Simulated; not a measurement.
# Al2H2 (quintet): correlated methods under varied settings

What do other methods and options give for Al2H2 (quintet) at this geometry, and how long do they take?

Method: the settings change from run to run; program: unnamed code, Gaussian basis.

18 further runs of the same task are left out: 9 that didn't finish, 9 set aside as unsound or not needed.

## (1) The system

The geometry is a PBE0/def2-TZVP stationary point (not a proven minimum) of the parent state, kept for this charge and spin.

4 atoms, charge 0, spin multiplicity 5.

Atoms are counted from 1 here; the program's logs count them from 0.

Bond lengths: Al1–Al2 2.300 Å, Al1–H3 1.575 Å, Al2–H4 1.575 Å. Angles: Al2–Al1–H3 180.0°, Al1–Al2–H4 180.0°.

## (2) MP2 on ROHF/6-31G

in.yaml

```yaml
crystal:
  periodic: [false, false, false]
  atoms:
    - {symbol: Al, position_ang: [0.000000, 0.000000, 1.150006]}
    - {symbol: Al, position_ang: [0.000000, 0.000000, -1.150006]}
    - {symbol: H, position_ang: [0.000000, 0.000000, 2.724549]}
    - {symbol: H, position_ang: [0.000000, 0.000000, -2.724549]}
basis:
  gaussian: {orbitals: 6-31G}
magnetization: {spin_polarized: false, initial_magnetization: 4}
correlation: {method: mp2, electrons: outside_noble_gas}
scf: {lower_state_search: off}
```

Run with:

```bash
$ dft run in.yaml --threads 1 --pin off --events-out ev --progress --plain --max-ram 2393MiB
```

The program printed:

```text
Functional definition: HF
  name "HF"
  cite "Fock, Z. Phys. 61, 126 (1930) doi:10.1007/BF01340294"
  parent pbe
  exchange = exact_x
  correlation = 0
these checks for a lower state are left out or cut short: stability, starts, cluster_reference, orbital_swaps, neighbouring_geometries, increment
340 factors; integrals over basis functions are off by at most 1.3e-4 eV
mean field evaluation 1: about -13187.9833 eV, gradient 5.8e0 eV
mean field evaluation 2: about -13187.9976 eV, gradient 5.9e0 eV
mean field evaluation 4: about -13188.5831 eV, gradient 1.0e0 eV
mean field evaluation 8: about -13188.6759 eV, gradient 7.2e-2 eV
a density is far from that of the atoms, so the factors are made again for it
373 factors; integrals over basis functions are off by at most 2.9e-5 eV
mean field evaluation 16: about -13188.6340 eV, gradient 2.0e-1 eV
mean field evaluation 32: about -13188.6762 eV, gradient 2.6e-6 eV
mean field -13188.67620104 eV, -484.6749107824 hartree, gradient 3.0e-6 eV, S^2 6.000000; 1 other end points of the search recorded, 0 dependent functions left out
10 core orbitals not correlated: weight in the atoms' cores, before any rotation towards them, 1.000 or more for the frozen orbitals, at most 0.000 for the correlated occupied ones
reference -13188.67620104 eV, -484.6749107824 hartree; 6, 2 occupied and 14, 18 virtual orbitals, 373 factors
second order -1.50928991 eV of doubles, -0.06020252 eV of singles
Total energy: -13190.24569348 eV, -484.7325885656 hartree
Checks for a lower state left out: stability, starts, cluster_reference, orbital_swaps, neighbouring_geometries, increment
```

Wall time 0.91 s (1 thread of Intel Xeon at 2.50GHz, shared host).

## (3) CCSD(T) on ROHF/6-31G

Changes to in.yaml since step 2:

```diff
@@ -10,3 +10,3 @@
 magnetization: {spin_polarized: false, initial_magnetization: 4}
-correlation: {method: mp2, electrons: outside_noble_gas}
+correlation: {method: ccsd_t, electrons: outside_noble_gas}
 scf: {lower_state_search: off}
```

Launched as before.

The program printed:

```text
Functional definition: HF
  name "HF"
  cite "Fock, Z. Phys. 61, 126 (1930) doi:10.1007/BF01340294"
  parent pbe
  exchange = exact_x
  correlation = 0
these checks for a lower state are left out or cut short: stability, starts, cluster_reference, orbital_swaps, neighbouring_geometries, increment
340 factors; integrals over basis functions are off by at most 1.3e-4 eV
mean field evaluation 1: about -13187.9833 eV, gradient 5.8e0 eV
mean field evaluation 2: about -13187.9976 eV, gradient 5.9e0 eV
mean field evaluation 4: about -13188.5831 eV, gradient 1.0e0 eV
mean field evaluation 8: about -13188.6759 eV, gradient 7.2e-2 eV
a density is far from that of the atoms, so the factors are made again for it
373 factors; integrals over basis functions are off by at most 2.9e-5 eV
mean field evaluation 16: about -13188.6340 eV, gradient 2.0e-1 eV
mean field evaluation 32: about -13188.6762 eV, gradient 2.6e-6 eV
mean field -13188.67620104 eV, -484.6749107824 hartree, gradient 3.0e-6 eV, S^2 6.000000; 1 other end points of the search recorded, 0 dependent functions left out
10 core orbitals not correlated: weight in the atoms' cores, before any rotation towards them, 1.000 or more for the frozen orbitals, at most 0.000 for the correlated occupied ones
reference -13188.67620104 eV, -484.6749107824 hartree; 6, 2 occupied and 14, 18 virtual orbitals, 373 factors
second order -1.50928991 eV of doubles, -0.06020252 eV of singles
cycle   1  -2.02365705 eV  change   -4.5e-1 eV  update   9.3e-2
cycle   2  -2.35930730 eV  change   -3.4e-1 eV  update   5.7e-2
cycle   3  -2.42351875 eV  change   -6.4e-2 eV  update   2.9e-2
cycle   4  -2.44158016 eV  change   -1.8e-2 eV  update   1.3e-2
cycle   5  -2.45545484 eV  change   -1.4e-2 eV  update   6.2e-3
cycle   6  -2.45238394 eV  change    3.1e-3 eV  update   1.8e-3
cycle   7  -2.45425955 eV  change   -1.9e-3 eV  update   6.6e-4
cycle   8  -2.45444562 eV  change   -1.9e-4 eV  update   2.0e-4
cycle   9  -2.45411835 eV  change    3.3e-4 eV  update   6.0e-5
cycle  10  -2.45419800 eV  change   -8.0e-5 eV  update   2.1e-5
cycle  11  -2.45418616 eV  change    1.2e-5 eV  update   6.0e-6
cycle  12  -2.45418795 eV  change   -1.8e-6 eV  update   2.1e-6
perturbative correction -0.09859379 eV, -0.0036232548 hartree
Total energy: -13191.22898277 eV, -484.7687237808 hartree
Checks for a lower state left out: stability, starts, cluster_reference, orbital_swaps, neighbouring_geometries, increment
```

It took 1.7 s on 1 thread of Intel Xeon at 2.50GHz, shared host.

From the report: correlation -2.5528 eV; T1 0.063; largest double amplitude 0.11.

## (4) MRCISD+Q(relaxed)(6,6)/6-31G

Changes to in.yaml since step 3:

```diff
@@ -10,3 +10,2 @@
 magnetization: {spin_polarized: false, initial_magnetization: 4}
-correlation: {method: ccsd_t, electrons: outside_noble_gas}
-scf: {lower_state_search: off}
+correlation: {method: fic_mrcisd_q_relaxed, electrons: outside_noble_gas, active_space: {window: {electrons: 6, orbitals: 6}, states: [{multiplicity: 5, weights: [1, 0.5, 1, 0.5]}, {multiplicity: 7, weights: [1]}]}}
```

Same command.

The program printed:

```text
Functional definition: HF
  name "HF"
  cite "Fock, Z. Phys. 61, 126 (1930) doi:10.1007/BF01340294"
  parent pbe
  exchange = exact_x
  correlation = 0
594 factors; integrals over basis functions are off by at most 1.3e-7 eV
mean field evaluation 1: about -13187.9824 eV, gradient 5.8e0 eV
mean field evaluation 2: about -13187.9974 eV, gradient 5.9e0 eV
mean field evaluation 4: about -13188.5832 eV, gradient 1.0e0 eV
mean field evaluation 8: about -13188.6761 eV, gradient 7.2e-2 eV
mean field evaluation 16: about -13188.0418 eV, gradient 3.4e-1 eV
mean field evaluation 32: about -13188.6757 eV, gradient 8.4e-2 eV
mean field evaluation 64: about -13187.9425 eV, gradient 1.9e0 eV
mean field -13188.67625264 eV, -484.6749126786 hartree, gradient 2.7e-6 eV, S^2 6.000000; 11 other end points of the search recorded, 0 dependent functions left out
reference -13188.67625264 eV, -484.6749126786 hartree; 16, 12 occupied and 14, 18 virtual orbitals, 594 factors
state -13188.74347162 eV, -484.6773829307 hartree
state -13188.26975669 eV, -484.6599742280 hartree
state -13186.87826340 eV, -484.6088377928 hartree
state -13186.55145911 eV, -484.5968279566 hartree
contracted CI cycle   1: correlation 0.00000000 eV, 0.0000000000 hartree, residual 7.41e0 eV
contracted CI cycle   2: correlation -1.83846498 eV, -0.0675623418 hartree, residual 1.88e0 eV
contracted CI cycle   3: correlation -2.01984966 eV, -0.0742281060 hartree, residual 1.16e0 eV
contracted CI cycle   4: correlation -2.08724115 eV, -0.0767046974 hartree, residual 6.62e-1 eV
contracted CI cycle   5: correlation -2.11219662 eV, -0.0776217941 hartree, residual 3.79e-1 eV
contracted CI cycle   6: correlation -2.12005954 eV, -0.0779107510 hartree, residual 1.89e-1 eV
contracted CI cycle   7: correlation -2.12195462 eV, -0.0779803940 hartree, residual 1.08e-1 eV
contracted CI cycle   8: correlation -2.12256504 eV, -0.0780028266 hartree, residual 5.55e-2 eV
contracted CI cycle   9: correlation -2.12271211 eV, -0.0780082311 hartree, residual 2.23e-2 eV
contracted CI cycle  10: correlation -2.12273168 eV, -0.0780089504 hartree, residual 8.84e-3 eV
contracted CI cycle  11: correlation -2.12273540 eV, -0.0780090869 hartree, residual 4.30e-3 eV
contracted CI cycle  12: correlation -2.12273607 eV, -0.0780091116 hartree, residual 1.70e-3 eV
contracted CI cycle  13: correlation -2.12273619 eV, -0.0780091160 hartree, residual 7.42e-4 eV
state -13188.74347162 eV, -484.6773829307 hartree; corrected -13191.21459622 eV, -484.7681950848 hartree
contracted CI cycle   1: correlation 0.00000000 eV, 0.0000000000 hartree, residual 7.03e0 eV
contracted CI cycle   2: correlation -1.57671896 eV, -0.0579433532 hartree, residual 1.91e0 eV
contracted CI cycle   3: correlation -1.73966242 eV, -0.0639314147 hartree, residual 9.45e-1 eV
contracted CI cycle   4: correlation -1.77697795 eV, -0.0653027350 hartree, residual 4.58e-1 eV
contracted CI cycle   5: correlation -1.78561530 eV, -0.0656201519 hartree, residual 2.40e-1 eV
contracted CI cycle   6: correlation -1.78794034 eV, -0.0657055956 hartree, residual 1.32e-1 eV
contracted CI cycle   7: correlation -1.78876136 eV, -0.0657357673 hartree, residual 6.20e-2 eV
contracted CI cycle   8: correlation -1.78895399 eV, -0.0657428465 hartree, residual 3.10e-2 eV
contracted CI cycle   9: correlation -1.78900302 eV, -0.0657446482 hartree, residual 1.70e-2 eV
contracted CI cycle  10: correlation -1.78901836 eV, -0.0657452120 hartree, residual 8.92e-3 eV
contracted CI cycle  11: correlation -1.78902265 eV, -0.0657453699 hartree, residual 3.87e-3 eV
contracted CI cycle  12: correlation -1.78902318 eV, -0.0657453893 hartree, residual 1.76e-3 eV
contracted CI cycle  13: correlation -1.78902330 eV, -0.0657453936 hartree, residual 7.16e-4 eV
state -13188.26975669 eV, -484.6599742280 hartree; corrected -13190.27690221 eV, -484.7337354653 hartree
contracted CI cycle   1: correlation 0.00000000 eV, 0.0000000000 hartree, residual 7.40e0 eV
contracted CI cycle   2: correlation -1.75596785 eV, -0.0645306284 hartree, residual 1.99e0 eV
contracted CI cycle   3: correlation -2.04440071 eV, -0.0751303402 hartree, residual 3.29e0 eV
contracted CI cycle   4: correlation -1.46711283 eV, -0.0539154022 hartree, residual 3.22e0 eV
contracted CI cycle   5: correlation -1.71779029 eV, -0.0631276287 hartree, residual 3.15e0 eV
contracted CI cycle   6: correlation -2.07626299 eV, -0.0763012577 hartree, residual 1.84e0 eV
contracted CI cycle   7: correlation -1.51192730 eV, -0.0555623033 hartree, residual 3.45e0 eV
contracted CI cycle   8: correlation -1.71043304 eV, -0.0628572547 hartree, residual 2.72e0 eV
contracted CI cycle   9: correlation -1.89842061 eV, -0.0697656706 hartree, residual 9.33e-1 eV
contracted CI cycle  10: correlation -1.96390439 eV, -0.0721721553 hartree, residual 7.08e-1 eV
contracted CI cycle  11: correlation -2.05312495 eV, -0.0754509501 hartree, residual 2.08e0 eV
contracted CI cycle  12: correlation -1.89899417 eV, -0.0697867487 hartree, residual 1.46e0 eV
contracted CI cycle  13: correlation -1.97803602 eV, -0.0726914830 hartree, residual 5.99e-1 eV
contracted CI cycle  14: correlation -2.00295914 eV, -0.0736073906 hartree, residual 3.37e-1 eV
contracted CI cycle  15: correlation -2.03132545 eV, -0.0746498335 hartree, residual 1.18e0 eV
contracted CI cycle  16: correlation -1.97824529 eV, -0.0726991736 hartree, residual 7.49e-1 eV
contracted CI cycle  17: correlation -2.00733882 eV, -0.0737683409 hartree, residual 2.96e-1 eV
contracted CI cycle  18: correlation -2.01203703 eV, -0.0739409970 hartree, residual 1.37e-1 eV
contracted CI cycle  19: correlation -2.01724649 eV, -0.0741324412 hartree, residual 4.93e-1 eV
contracted CI cycle  20: correlation -2.00964942 eV, -0.0738532542 hartree, residual 2.04e-1 eV
contracted CI cycle  21: correlation -2.01217736 eV, -0.0739461540 hartree, residual 1.05e-1 eV
contracted CI cycle  22: correlation -2.01281186 eV, -0.0739694715 hartree, residual 5.61e-2 eV
contracted CI cycle  23: correlation -2.01407433 eV, -0.0740158665 hartree, residual 3.37e-1 eV
contracted CI cycle  24: correlation -2.01243787 eV, -0.0739557277 hartree, residual 6.33e-2 eV
contracted CI cycle  25: correlation -2.01276151 eV, -0.0739676211 hartree, residual 4.21e-2 eV
contracted CI cycle  26: correlation -2.01286633 eV, -0.0739714732 hartree, residual 2.32e-2 eV
contracted CI cycle  27: correlation -2.01319774 eV, -0.0739836522 hartree, residual 1.81e-1 eV
contracted CI cycle  28: correlation -2.01280995 eV, -0.0739694012 hartree, residual 2.66e-2 eV
contracted CI cycle  29: correlation -2.01285908 eV, -0.0739712070 hartree, residual 1.95e-2 eV
contracted CI cycle  30: correlation -2.01287906 eV, -0.0739719410 hartree, residual 1.01e-2 eV
contracted CI cycle  31: correlation -2.01301076 eV, -0.0739767809 hartree, residual 1.57e-1 eV
contracted CI cycle  32: correlation -2.01286649 eV, -0.0739714792 hartree, residual 1.25e-2 eV
contracted CI cycle  33: correlation -2.01287775 eV, -0.0739718929 hartree, residual 8.61e-3 eV
contracted CI cycle  34: correlation -2.01288120 eV, -0.0739720199 hartree, residual 4.65e-3 eV
contracted CI cycle  35: correlation -2.01290834 eV, -0.0739730171 hartree, residual 6.80e-2 eV
contracted CI cycle  36: correlation -2.01287952 eV, -0.0739719579 hartree, residual 4.62e-3 eV
contracted CI cycle  37: correlation -2.01288091 eV, -0.0739720092 hartree, residual 3.52e-3 eV
contracted CI cycle  38: correlation -2.01288146 eV, -0.0739720293 hartree, residual 1.64e-3 eV
contracted CI cycle  39: correlation -2.01285388 eV, -0.0739710156 hartree, residual 1.78e-1 eV
contracted CI cycle  40: correlation -2.01288118 eV, -0.0739720190 hartree, residual 1.53e-3 eV
contracted CI cycle  41: correlation -2.01288135 eV, -0.0739720251 hartree, residual 1.38e-3 eV
contracted CI cycle  42: correlation -2.01288144 eV, -0.0739720286 hartree, residual 9.26e-4 eV
contracted CI cycle  43: correlation -2.01288106 eV, -0.0739720147 hartree, residual 5.61e-3 eV
contracted CI cycle  44: correlation -2.01288138 eV, -0.0739720264 hartree, residual 6.01e-4 eV
contracted CI cycle  45: correlation -2.01288141 eV, -0.0739720275 hartree, residual 5.36e-4 eV
contracted CI cycle  46: correlation -2.01288142 eV, -0.0739720280 hartree, residual 2.88e-4 eV
state -13186.87826340 eV, -484.6088377928 hartree; corrected -13189.24970118 eV, -484.6959865239 hartree
contracted CI cycle   1: correlation 0.00000000 eV, 0.0000000000 hartree, residual 7.10e0 eV
contracted CI cycle   2: correlation -1.64186739 eV, -0.0603375135 hartree, residual 1.71e0 eV
contracted CI cycle   3: correlation -1.78465115 eV, -0.0655847199 hartree, residual 9.70e-1 eV
contracted CI cycle   4: correlation -1.83538981 eV, -0.0674493316 hartree, residual 5.60e-1 eV
contracted CI cycle   5: correlation -1.85982091 eV, -0.0683471580 hartree, residual 3.33e-1 eV
contracted CI cycle   6: correlation -1.86546279 eV, -0.0685544930 hartree, residual 1.56e-1 eV
contracted CI cycle   7: correlation -1.86664163 eV, -0.0685978148 hartree, residual 5.87e-2 eV
contracted CI cycle   8: correlation -1.86680411 eV, -0.0686037857 hartree, residual 2.04e-2 eV
contracted CI cycle   9: correlation -1.86682418 eV, -0.0686045233 hartree, residual 7.54e-3 eV
contracted CI cycle  10: correlation -1.86682683 eV, -0.0686046208 hartree, residual 3.05e-3 eV
contracted CI cycle  11: correlation -1.86682721 eV, -0.0686046347 hartree, residual 1.18e-3 eV
contracted CI cycle  12: correlation -1.86682729 eV, -0.0686046376 hartree, residual 5.40e-4 eV
contracted CI cycle  13: correlation -1.86682730 eV, -0.0686046381 hartree, residual 5.15e-4 eV
contracted CI cycle  14: correlation -1.86682732 eV, -0.0686046385 hartree, residual 3.51e-4 eV
contracted CI cycle  15: correlation -1.86682731 eV, -0.0686046382 hartree, residual 5.93e-4 eV
contracted CI cycle  16: correlation -1.86682732 eV, -0.0686046386 hartree, residual 2.25e-4 eV
state -13186.55145911 eV, -484.5968279566 hartree; corrected -13188.68623496 eV, -484.6752795222 hartree
state -13183.49072574 eV, -484.4843480801 hartree
contracted CI cycle   1: correlation 0.00000000 eV, 0.0000000000 hartree, residual 5.94e0 eV
contracted CI cycle   2: correlation -1.19996898 eV, -0.0440980465 hartree, residual 1.27e0 eV
contracted CI cycle   3: correlation -1.29850544 eV, -0.0477191949 hartree, residual 6.66e-1 eV
contracted CI cycle   4: correlation -1.33958465 eV, -0.0492288280 hartree, residual 5.62e-1 eV
contracted CI cycle   5: correlation -1.36490005 eV, -0.0501591515 hartree, residual 3.87e-1 eV
contracted CI cycle   6: correlation -1.37476966 eV, -0.0505218531 hartree, residual 2.26e-1 eV
contracted CI cycle   7: correlation -1.37826541 eV, -0.0506503197 hartree, residual 1.75e-1 eV
contracted CI cycle   8: correlation -1.37963338 eV, -0.0507005914 hartree, residual 9.55e-2 eV
contracted CI cycle   9: correlation -1.38011394 eV, -0.0507182519 hartree, residual 4.65e-2 eV
contracted CI cycle  10: correlation -1.38019422 eV, -0.0507212021 hartree, residual 1.89e-2 eV
contracted CI cycle  11: correlation -1.38020794 eV, -0.0507217063 hartree, residual 8.34e-3 eV
contracted CI cycle  12: correlation -1.38021013 eV, -0.0507217866 hartree, residual 3.23e-3 eV
contracted CI cycle  13: correlation -1.38021044 eV, -0.0507217980 hartree, residual 1.12e-3 eV
contracted CI cycle  14: correlation -1.38021048 eV, -0.0507217995 hartree, residual 4.57e-4 eV
contracted CI cycle  15: correlation -1.38021049 eV, -0.0507217998 hartree, residual 2.42e-4 eV
contracted CI cycle  16: correlation -1.38021049 eV, -0.0507217999 hartree, residual 1.70e-4 eV
contracted CI cycle  17: correlation -1.38021049 eV, -0.0507217999 hartree, residual 1.18e-4 eV
contracted CI cycle  18: correlation -1.38021049 eV, -0.0507218000 hartree, residual 6.46e-5 eV
contracted CI cycle  19: correlation -1.38021049 eV, -0.0507218000 hartree, residual 2.36e-5 eV
state -13183.49072574 eV, -484.4843480801 hartree; corrected -13185.13734704 eV, -484.5448602968 hartree
Total energy: -13188.77080326 eV, -484.6783873498 hartree
```

Wall time 14 s (1 thread of Intel Xeon at 2.50GHz, shared host).

From the report: 18 determinants; active occupations (of the averaged states) 1.56, 1.16, 0.89, 0.88, 0.88, 0.63.

## (5) BCCD(T) on UHF/cc-pVDZ

in.yaml

```yaml
crystal:
  periodic: [false, false, false]
  atoms:
    - {symbol: Al, position_ang: [0.000000, 0.000000, 1.150006]}
    - {symbol: Al, position_ang: [0.000000, 0.000000, -1.150006]}
    - {symbol: H, position_ang: [0.000000, 0.000000, 2.724549]}
    - {symbol: H, position_ang: [0.000000, 0.000000, -2.724549]}
basis:
  gaussian: {orbitals: cc-pVDZ}
magnetization: {spin_polarized: true, initial_magnetization: 4}
correlation: {method: bccd_t, electrons: outside_noble_gas}
```

Launched as before.

The program printed:

```text
Functional definition: HF
  name "HF"
  cite "Fock, Z. Phys. 61, 126 (1930) doi:10.1007/BF01340294"
  parent pbe
  exchange = exact_x
  correlation = 0
448 factors; integrals over basis functions are off by at most 1.0e-3 eV
mean field evaluation 1: about -13189.8885 eV, gradient 6.2e0 eV
mean field evaluation 2: about -13189.8933 eV, gradient 6.2e0 eV
mean field evaluation 4: about -13190.9540 eV, gradient 1.7e0 eV
mean field evaluation 8: about -13191.1509 eV, gradient 1.6e-1 eV
mean field evaluation 16: about -13191.0886 eV, gradient 9.0e-1 eV
mean field evaluation 32: about -13190.2483 eV, gradient 2.9e-6 eV
mean field evaluation 64: about -13188.2236 eV, gradient 3.9e-3 eV
mean field evaluation 96: about -13190.2486 eV, gradient 3.1e-2 eV
mean field evaluation 128: about -13186.3100 eV, gradient 5.0e0 eV
mean field evaluation 160: about -13187.1574 eV, gradient 2.4e0 eV
mean field evaluation 192: about -13191.1520 eV, gradient 4.0e-4 eV
mean field evaluation 224: about -13188.2236 eV, gradient 3.0e-4 eV
mean field -13191.15198694 eV, -484.7658942360 hartree, gradient 2.3e-6 eV, S^2 6.022238; 7 other end points of the search recorded, 0 dependent functions left out
determinant -13191.15198694 eV, -484.7658942360 hartree, with singles and doubles -13194.45504693 eV, -484.8872794520 hartree
determinant -13190.24830925 eV, -484.7326846934 hartree, with singles and doubles -13193.53659425 eV, -484.8535269385 hartree
determinant -13188.26287784 eV, -484.6597214351 hartree, with singles and doubles -13191.57294767 eV, -484.7813642577 hartree
determinant -13188.22363718 eV, -484.6582793675 hartree, with singles and doubles -13191.67283967 eV, -484.7850352210 hartree
10 core orbitals not correlated: weight in the atoms' cores, before any rotation towards them, 1.000 or more for the frozen orbitals, at most 0.000 for the correlated occupied ones
reference -13191.15198694 eV, -484.7658942360 hartree; 6, 2 occupied and 30, 34 virtual orbitals, 448 factors
second order -2.35888166 eV of doubles, -0.00000000 eV of singles
cycle   1  -3.30533624 eV  change   -2.3e-3 eV  update   2.0e-2
cycle   2  -3.29410029 eV  change    1.1e-2 eV  update   5.5e-3
cycle   3  -3.29035269 eV  change    3.7e-3 eV  update   3.2e-3
cycle   4  -3.29036632 eV  change   -1.4e-5 eV  update   1.9e-3
cycle   5  -3.29104140 eV  change   -6.8e-4 eV  update   9.4e-4
cycle   6  -3.29132811 eV  change   -2.9e-4 eV  update   3.2e-4
cycle   7  -3.29145053 eV  change   -1.2e-4 eV  update   1.2e-4
cycle   8  -3.29145975 eV  change   -9.2e-6 eV  update   4.1e-5
cycle   9  -3.29144775 eV  change    1.2e-5 eV  update   1.6e-5
cycle  10  -3.29144584 eV  change    1.9e-6 eV  update   5.3e-6
perturbative correction -0.14839954 eV, -0.0054535825 hartree
Total energy: -13194.59183232 eV, -484.8923062221 hartree
```

Run time: 9 s. Hardware: 1 thread of Intel Xeon at 2.50GHz, shared host.

From the report: ⟨S²⟩ of the determinant 6.022 (pure quintet: 6.00); correlation -3.4398 eV; largest double amplitude 0.08.

[end of part 1 of 2]
